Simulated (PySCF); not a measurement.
# C2H4Cl2 (1,1-dichloroethane): BP86/def2-TZVP

Wanted: the response to a field of C2H4Cl2 (1,1-dichloroethane). The job is set up through a Python script.

The results are computed with PySCF 2.14.0.

### Step 1. The structure to begin with

C2H4Cl2: 8 atoms, total charge 0, spin state singlet. As SMILES, `CC(Cl)Cl`. The coordinates come from a PBE0-D4/def2-TZVP relaxation.

Bond lengths: C1–C2 1.504 Å, C2–Cl3 1.777 Å, C2–Cl4 1.777 Å, C1–H5 1.090 Å, C1–H6 1.091 Å, C1–H7 1.091 Å, C2–H8 1.087 Å. Some angles: C1–C2–Cl3 110.8°, C1–C2–Cl4 110.8°, Cl3–C2–Cl4 110.4°, C1–C2–H8 112.5°, Cl3–C2–H8 106.0°, Cl4–C2–H8 106.0°, C2–C1–H5 110.4°, C2–C1–H6 109.6°, C2–C1–H7 109.6°, H5–C1–H6 109.0°.

### Step 2. The response to a field at BP86/def2-TZVP

Contents of run.py:

```python
import numpy
from pyscf import gto, dft
from pyscf.prop.polarizability import rks

mol = gto.M(
    atom='''
C        0.213020       0.798120      -0.002120
C       -0.185930      -0.645420       0.131760
Cl       1.107800      -1.715690      -0.450970
Cl      -1.697540      -0.967710      -0.745710
H        0.389570       1.047800      -1.048450
H       -0.583060       1.435840       0.385990
H        1.127130       0.979860       0.565730
H       -0.370980      -0.932790       1.163760
''',
    basis='def2-tzvp',
    max_memory=1860,
    verbose=3,
)

mf = dft.RKS(mol, xc='bp86')
mf.conv_tol = 1e-10
mf.grids.level = 1
mf.kernel()
if not mf.converged:
    mf = mf.newton().run(mf.mo_coeff, mf.mo_occ)

energy = mf.e_tot
print('E = %.10f Eh' % energy)
pol = rks.Polarizability(mf)
alpha = pol.polarizability()
print('isotropic polarizability %.4f bohr^3' % (numpy.trace(alpha) / 3))
alpha_w = pol.polarizability_with_freq(freq=0.0774)
```

Launch:

```bash
OMP_NUM_THREADS=1 python run.py
```

Q: Predict the results. Wanted: total energy; dipole moment; HOMO energy; LUMO energy; HOMO–LUMO gap; mean static polarisability; mean polarisability at ω = 0.0774 Eh.

Computed results:

At BP86/def2-TZVP:

```
                            quantity          value
                        total energy  -999.16661 Eh
                       dipole moment         2.00 D
                         HOMO energy       -7.30 eV
                         LUMO energy       -1.10 eV
                       HOMO–LUMO gap        6.20 eV
          mean static polarisability     50.1 bohr³
mean polarisability at ω = 0.0774 Eh     51.3 bohr³
```

Mulliken charges run from -0.32 on C1 to +0.15 on H8; they depend strongly on the basis. The measured dipole moment is 2.06 D (NIST CCCBDB); the computed value is 0.06 D (3.0 %) too low. Experiment gives 55.1 bohr³ for the mean polarisability (NIST CCCBDB), so the computed value is 5.0 bohr³ (9 %) too low.

**Sources of the measured values.**

From NIST CCCBDB, for the gas: dipole moment 2.06 D; mean polarisability 55.07 bohr³.

Time and hardware: the PySCF run behind this (8 atoms in its input) took 7.8 min (wall time) on one thread of Arm Neoverse V2. The host was shared with other jobs, which can slow a run.
